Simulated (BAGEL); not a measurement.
**PBE0/aug-cc-pVDZ (density fitting with qzvpp-jkfit) run of C2H5N (N-methylmethanimine)**

What is the energy change on altering one bond length of C2H5N (N-methylmethanimine) at PBE0/aug-cc-pVDZ (density fitting with qzvpp-jkfit)? 

Program for the calculation: BAGEL 1.2.2.

23 further runs of the same task are left out: 2 that didn't finish, 21 set aside as unsound or not needed.

**Experimental background.**

NIST CCCBDB quotes, for the gas: dipole moment 1.53 D.

How close the calculation comes is told below.

### 1 The system as given

The species is C2H5N (8 atoms), meant as a singlet with charge 0. SMILES: `C=NC`. Geometry: relaxed at PBE0-D4/def2-TZVP.

Bond lengths: C1–N2 1.257 Å, N2–C3 1.439 Å, C1–H4 1.100 Å, C1–H5 1.090 Å, C3–H6 1.100 Å, C3–H7 1.093 Å, C3–H8 1.093 Å. Angles: C1–N2–C3 117.9°, N2–C1–H4 123.2°, N2–C1–H5 119.4°, N2–C3–H6 113.7°, N2–C3–H7 109.0°, N2–C3–H8 109.1°, H4–C1–H5 117.3°, H6–C3–H7 109.1°, H6–C3–H8 109.1°, H7–C3–H8 106.7°.

### 2 The energy at PBE0/aug-cc-pVDZ (density fitting with qzvpp-jkfit)

input.json

```json
{ "bagel" : [

{
  "title" : "molecule",
  "basis" : "aug-cc-pvdz.json",
  "df_basis" : "qzvpp-jkfit",
  "angstrom" : true,
  "geometry" : [
    { "atom" : "C", "xyz" : [   -0.710300,    0.748600,   -0.789300 ] },
    { "atom" : "N", "xyz" : [    0.446000,    0.313400,   -0.558400 ] },
    { "atom" : "C", "xyz" : [    0.623700,   -0.564000,    0.568100 ] },
    { "atom" : "H", "xyz" : [   -1.585200,    0.492200,   -0.173900 ] },
    { "atom" : "H", "xyz" : [   -0.872600,    1.413800,   -1.636900 ] },
    { "atom" : "H", "xyz" : [   -0.302900,   -0.759200,    1.127700 ] },
    { "atom" : "H", "xyz" : [    1.036200,   -1.514100,    0.218000 ] },
    { "atom" : "H", "xyz" : [    1.365100,   -0.130600,    1.244700 ] }
  ]
},
{
  "title" : "ks",
  "xc_func" : "pbe0"
},
{
  "title" : "print",
  "file" : "orbitals.molden",
  "orbitals" : true
}

]}
```

The basis set aug-cc-pVDZ is read from a file made from the Basis Set Exchange's data (not shown).

The run is started by

```bash
BAGEL_NUM_THREADS=1 BAGEL input.json > input.out
```

The program printed:

```text
* using 1 threads per process

  ===============================================================
  ===============================================================

  *** Geometry ***

  { "atom" : "C", "xyz" : [     -1.342272,      1.414649,     -1.491561 ] },
  { "atom" : "N", "xyz" : [      0.842818,      0.592240,     -1.055223 ] },
  { "atom" : "C", "xyz" : [      1.178622,     -1.065806,      1.073553 ] },
  { "atom" : "H", "xyz" : [     -2.995594,      0.930123,     -0.328623 ] },
  { "atom" : "H", "xyz" : [     -1.648975,      2.671695,     -3.093293 ] },
  { "atom" : "H", "xyz" : [     -0.572398,     -1.434680,      2.131044 ] },
  { "atom" : "H", "xyz" : [      1.958134,     -2.861234,      0.411960 ] },
  { "atom" : "H", "xyz" : [      2.579665,     -0.246798,      2.352142 ] },

  Number of auxiliary basis functions:      317

  Since a DF basis is specified, we compute 2- and 3-index integrals:
    o Being stored without compression. Storage requirement is 0.033 GB

  Number of basis functions:      114
  Number of electrons      :       24

    * METHOD: MOLECULE                             0.28

  *** Kohn-Sham DFT ***

    * Removing 13497 points whose weight is below 1.00e-10
    * Grid points: 105751

  === Nuclear Repulsion ===
    72.5132543014

       - DIIS with orbital gradients will be used.

  === KS iteration (pbe0 / aug-cc-pvdz.json) ===
      0       -110.22009042          0.09269597           0.66
      1       -109.67903783          0.15136346           0.57
      2       -114.33347886          0.13439686           0.48
      3       -131.74463182          0.05875932           0.50
      4       -132.72649244          0.04054305           0.47
      5       -133.70759635          0.01397823           0.83
      6       -133.69992325          0.01354747           0.62
      7       -133.78130796          0.00449000           0.46
      8       -133.79054032          0.00122947           0.48
      9       -133.79126832          0.00010988           0.46
     10       -133.79127373          0.00001477           0.46
     11       -133.79127383          0.00000597           0.46
     12       -133.79127385          0.00000234           0.51
     13       -133.79127385          0.00000029           0.47
     14       -133.79127385          0.00000010           0.49
     15       -133.79127385          0.00000005           0.68
     16       -133.79127385          0.00000001           0.54
    * SCF iteration converged.

    * Permanent dipole moment:
           (    0.483087,     0.131715,    -0.324571) a.u.

    * METHOD: KS                                  10.37

    * METHOD: PRINT                                0.03

  ===============================================================
```

Run time: 11 s. Hardware: 1 thread of Intel Xeon Platinum 8259CL at 2.50GHz (Skylake/Cascade Lake), shared host; peak memory 0.53 GiB.

### 3 The distorted shape

calc.json

```json
{ "bagel": [

{
  "title": "molecule",
  "basis": "aug-cc-pvdz.json",
  "df_basis": "qzvpp-jkfit",
  "angstrom": "true",
  "geometry": [
    { "atom": "C", "xyz": [   -0.579027,    0.787071,   -0.881637 ] },
    { "atom": "N", "xyz": [    0.577273,    0.351871,   -0.650737 ] },
    { "atom": "C", "xyz": [    0.754973,   -0.525529,    0.475763 ] },
    { "atom": "H", "xyz": [   -1.585200,    0.492200,   -0.173900 ] },
    { "atom": "H", "xyz": [   -0.741327,    1.452271,   -1.729237 ] },
    { "atom": "H", "xyz": [   -0.171627,   -0.720729,    1.035363 ] },
    { "atom": "H", "xyz": [    1.167473,   -1.475629,    0.125663 ] },
    { "atom": "H", "xyz": [    1.496373,   -0.092129,    1.152363 ] }
  ]
},
{
  "title": "ks",
  "xc_func": "pbe0"
},
{
  "title": "print",
  "file": "orbitals.molden",
  "orbitals": "true"
}

]}
```

The basis set aug-cc-pVDZ is read from a file made from the Basis Set Exchange's data (not shown).

The run is started by

```bash
BAGEL_NUM_THREADS=1 BAGEL calc.json > calc.out
```

The program printed:

```text
* using 1 threads per process

  ===============================================================
  ===============================================================

  *** Geometry ***

  { "atom" : "C", "xyz" : [     -1.094202,      1.487349,     -1.666052 ] },
  { "atom" : "N", "xyz" : [      1.090888,      0.664940,     -1.229715 ] },
  { "atom" : "C", "xyz" : [      1.426692,     -0.993106,      0.899062 ] },
  { "atom" : "H", "xyz" : [     -2.995594,      0.930123,     -0.328623 ] },
  { "atom" : "H", "xyz" : [     -1.400905,      2.744394,     -3.267784 ] },
  { "atom" : "H", "xyz" : [     -0.324328,     -1.361980,      1.956553 ] },
  { "atom" : "H", "xyz" : [      2.206204,     -2.788535,      0.237469 ] },
  { "atom" : "H", "xyz" : [      2.827735,     -0.174099,      2.177650 ] },

  Number of auxiliary basis functions:      317

  Since a DF basis is specified, we compute 2- and 3-index integrals:
    o Being stored without compression. Storage requirement is 0.033 GB

  Number of basis functions:      114
  Number of electrons      :       24

    * METHOD: MOLECULE                             0.32

  *** Kohn-Sham DFT ***

    * Removing 13287 points whose weight is below 1.00e-10
    * Grid points: 105961

  === Nuclear Repulsion ===
    71.9580245172

       - DIIS with orbital gradients will be used.

  === KS iteration (pbe0 / aug-cc-pvdz.json) ===
      0       -110.21896837          0.09229850           0.69
      1       -109.27796777          0.14975787           0.51
      2       -114.31915839          0.13259515           0.68
      3       -131.65603565          0.05877154           0.52
      4       -132.70507359          0.04047282           0.54
      5       -133.70290151          0.01333969           0.51
      6       -133.69427701          0.01309214           0.52
      7       -133.76908475          0.00473816           0.51
      8       -133.77993018          0.00118315           0.51
      9       -133.78053997          0.00036489           0.49
     10       -133.78060360          0.00003041           0.55
     11       -133.78060407          0.00000948           0.56
     12       -133.78060411          0.00000143           0.84
     13       -133.78060411          0.00000059           0.61
     14       -133.78060411          0.00000026           0.60
     15       -133.78060411          0.00000022           0.47
     16       -133.78060411          0.00000002           0.48
     17       -133.78060411          0.00000000           0.48
    * SCF iteration converged.

    * Permanent dipole moment:
           (    0.404911,     0.126006,    -0.292776) a.u.

    * METHOD: KS                                  11.28

    * METHOD: PRINT                                0.02

  ===============================================================
```

Wall time 12 s (1 thread of Intel Xeon Platinum 8259CL at 2.50GHz (Skylake/Cascade Lake), shared host); peak memory 0.53 GiB.

### 4 Results

At PBE0/aug-cc-pVDZ (density fitting with qzvpp-jkfit):

| quantity | value |
| --- | --- |
| first shape: total energy | -133.79127 Eh |
| first shape: dipole moment | 1.52 D |
| first shape: HOMO energy | -7.37 eV |
| first shape: LUMO energy | -0.43 eV |
| first shape: HOMO–LUMO gap | 6.94 eV |
| distorted shape: total energy | -133.78060 Eh |
| distorted shape: dipole moment | 1.31 D |
| distorted shape: HOMO energy | -7.44 eV |
| distorted shape: LUMO energy | -0.45 eV |
| distorted shape: HOMO–LUMO gap | 6.99 eV |
| energy change with the C1–H4 bond stretched from 1.100 to 1.265 Å | 0.290 eV |

What this shows: With the C1–H4 bond stretched from 1.100 to 1.265 Å the energy rises by 0.29 eV (28.0 kJ/mol). The first shape isn't relaxed at this level, so the change isn't measured from a minimum. Experiment gives 1.53 D for the dipole moment (NIST CCCBDB), so the computed value is 0.01 D (0.9 %) too low.
